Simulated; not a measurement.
Ag: computed property card

Ag:
```
CELL_PARAMETERS angstrom
      0.00000     2.02653     2.02653
      2.02653     0.00000     2.02653
      2.02653     2.02653     0.00000
ATOMIC_POSITIONS crystal
  Ag 0.00000 0.00000 0.00000
```

Space group Fm-3m (No. 225), fcc (Cu type); conventional cell a = b = c = 4.053 Å, α = β = γ = 90.00°.

Method: PBEsol (plane waves, PAW). Structure relaxed to zero pressure with the same functional. Other levels are named where they apply.

Cell and energy:

```
Item                   Value
---------------  -----------
Volume per atom     16.65 Å³
Density          10.76 g/cm³
```

Electronic structure:

```
Quantity                                                                     Value
------------------------------------  --------------------------------------------
Electronic character                                             metallic (no gap)
Density of states at the Fermi level  0.26 states/eV per atom (mean over ±0.08 eV)
```

Mechanics:

```
Quantity                                                                      Result
--------------------------------------------  --------------------------------------
Bulk modulus (Birch–Murnaghan fit)                                           118 GPa
Pressure derivative B′                                                           5.7
Elastic constants (relaxed ions, GPa)               C11 = 143, C12 = 107, C44 = 51.2
Mechanical stability                          stable (all eigenvalues of C positive)
Hill bulk and shear moduli                                          119 and 33.7 GPa
Young's modulus                                                             92.5 GPa
Poisson's ratio                                                                 0.37
Debye temperature from the elastic constants                                   233 K
```

Measured values beside these (the calculation is for a static lattice, so differences also hold thermal and zero-point effects unless the basis says static lattice):

| quantity | measured | PBEsol | basis and source |
|---|---|---|---|
| a (Å) | 4.062 | 4.053 | static lattice; 0 K; static lattice: zero-point anharmonic expansion removed; as given in Daniel Mejia-Rodriguez, S. B. Trickey, Physical review. B. (2018), arXiv:1807.09216 |
| B₀ (GPa) | 110 | 118 | static lattice; 0 K; corrected for temperature and zero-point phonon effects; as given in H. Levämäki, M. P. J. Punkkinen, K. Kokko et al., Physical Review B (2014), arXiv:1402.3671 |
| C11 (GPa) | 131 | 143 | 0 K or low temperature; 0 K; low-temperature values given for 0 K; zero-point effects included; as given in Changle Li, Song Lu, Levente Vitos, Scripta Materialia (2021), arXiv:2102.01972 |
| C12 (GPa) | 97.3 | 107 | 0 K or low temperature; 0 K; low-temperature values given for 0 K; zero-point effects included; as given in Changle Li, Song Lu, Levente Vitos, Scripta Materialia (2021), arXiv:2102.01972 |
| C44 (GPa) | 51.1 | 51.2 | 0 K or low temperature; 0 K; low-temperature values given for 0 K; zero-point effects included; as given in Changle Li, Song Lu, Levente Vitos, Scripta Materialia (2021), arXiv:2102.01972 |

The cell was relaxed with PBEsol under the symmetry of its start. The run is not spin-polarised. As this level gives no gap, shear constants depend on the k-mesh and smearing (Fermi–Dirac, 0.1 eV here). Spin–orbit coupling is left out wherever it is not named.

Potentials: the later of the program's two PAW sets.
